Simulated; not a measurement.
Results of r²SCAN (plane waves, PAW) for rock-salt ScN.

Numerical settings: plane-wave cutoff 560 eV, 14×14×14 k mesh, Fermi–Dirac smearing 0.01 eV, scalar-relativistic PAW data made under PBE.

The cell is scaled about its equilibrium volume:

```
V (Å³/atom)  P (GPa)  direct gap at Γ (eV)  smallest gap on the k mesh (eV)
-----------  -------  --------------------  -------------------------------
10.693         14.95                 2.905                            0.205
10.920          9.45                 2.876                            0.250
11.148          4.49                 2.846                            0.291
11.375          0.00                 2.815                            0.329
11.603         -4.05                 2.784                            0.364
11.830         -7.71                 2.752                            0.396
12.058        -11.02                 2.720                            0.425
```

The fundamental gap (0.33 eV at the equilibrium volume, with added k points) lies elsewhere than Γ–Γ.

Measured, for comparison: band gap 0.9 ± 0.1 eV (temperature not stated, not corrected to a static lattice, indirect Γ-X, sources range from 0.90 to 1.30; as tabulated in Qteish et al. (2006), arXiv:cond-mat/0611435).

The program is a quantum-chemistry and plane-wave code.
